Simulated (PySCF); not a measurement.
Molecule: `F[SiH3]`, FH3Si.

Atoms are numbered as in `[F:1][SiH3:2]`. Each H is labelled by its parent atom.

Spin–spin couplings on one PBE0-D3(BJ)/def2-SVP geometry, PySCF 2.14.0 with density-fitted response routines, gas phase, non-relativistic, equivalent pairs averaged; isotopes 29Si, 1H, 19F; functional B3LYP.

Reference values (Hz): 1J(Si2,H(Si2)) = -233.6 (measured; Rusakov and Rusakova, Molecules 2022, 27, 6145); 1J(Si2,F1) = 278.7 (measured; Rusakov and Rusakova, Molecules 2022, 27, 6145).

How do the couplings (Hz) change with the basis set? Times are CPU seconds on shared hosts with different chips, so compare them loosely. Far from the basis limit: 6-31G*, pcJ-0, def2-TZVP, cc-pVTZ.

Answers


| basis set | functions | 1J(Si2,H(Si2)) | 1J(Si2,F1) | mean abs. error | core-s |
| --- | --- | --- | --- | --- | --- |
| 6-31G* | 38 | -202.2 | 266.7 | 21.7 | 1.2 |
| pcJ-0 | 39 | -230.0 | 704.9 | 214.9 | 2.4 |
| def2-TZVP | 86 | -194.3 | 366.8 | 63.7 | 5.1 |
| pcJ-1 | 88 | -246.6 | 406.3 | 70.3 | 2.9 |
| cc-pVTZ | 106 | -181.3 | 338.8 | 56.2 | 3.1 |
| aug-cc-pVTZ-J | 174 | -246.3 | 391.3 | 62.7 | 12 |
| pcJ-2 | 177 | -247.8 | 396.3 | 65.9 | 12 |

Errors compare magnitudes, without vibrational corrections, and the largest couplings weigh most in the mean. Closest: 6-31G*; furthest: pcJ-0.

The Fermi-contact term samples the wavefunction at the nucleus, which is why sets with added tight s functions (names with J) are made for couplings. Agreement of an ordinary basis with the reference is then largely a cancellation of errors.

Hardware used for the timed runs behind this: one thread of Arm Neoverse V1 (where recorded). Some machines were shared with other jobs.
